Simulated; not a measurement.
# Data sheet: KBr (DFT)

KBr:
```xyz
2
Lattice="0.0000 3.3329 3.3329 3.3329 0.0000 3.3329 3.3329 3.3329 0.0000" Properties=species:S:1:pos:R:3 pbc="T T T"
K      0.0000     0.0000     0.0000
Br     3.3329     3.3329     3.3329
```

Space group Fm-3m (No. 225), rock salt; conventional cell a = 6.6658 Å, b = 6.6658 Å, c = 6.6658 Å, α = 90.00°, β = 90.00°, γ = 90.00°.

Method: HSE06 (plane waves, PAW). The cell and atoms are relaxed at this level. Other levels are named where they apply.

### Cell and energy

```json
{
 "volume_per_atom": "37.02 Å³",
 "density": "2.67 g/cm³"
}
```

### Electronic structure

```json
{
  "band_gap": "5.52 eV (direct)",
  "valence_band_maximum": "at Γ",
  "conduction_band_minimum": "at Γ",
  "Gap with spin–orbit coupling": "5.35 eV (at the special points and the edges found without it)"
}
```

### Mechanics

```json
{
  "Bulk modulus (Birch–Murnaghan fit)": "142 kbar",
  "Pressure derivative B′": "4.9"
}
```

### Charges

```json
{
  "bader_charges": "K +0.85, Br -0.85 e"
}
```

Measured values beside these (the calculation is for a static lattice, so differences also hold thermal and zero-point effects unless the basis says static lattice):

| quantity | measured | HSE06 | basis and source |
|---|---|---|---|
| gap (eV) | 7.40 | 5.52 (5.35 with spin–orbit coupling) | temperature not stated; as given in arXiv:cond-mat/9809176 |
| a (Å) | 6.541 | 6.666 | 0 K or low temperature; as given in Klaus Doll, Hermann Stoll, Physical review. B, Condensed matter (1998), arXiv:cond-mat/9801031 |
| B₀ (GPa) | 17.9 | 14.2 | 0 K or low temperature; 0 K; extrapolated to 0 K; as given in Klaus Doll, Hermann Stoll, Physical review. B, Condensed matter (1998), arXiv:cond-mat/9801031 |

The cell was relaxed with HSE06 under the symmetry of its start. The hybrid was solved on a coarse mesh, the path and, where they were found, the r²SCAN edge points; its band edges are the extreme levels among these. Spin–orbit coupling is left out wherever it is not named.

Potentials: the later of the program's two PAW sets.
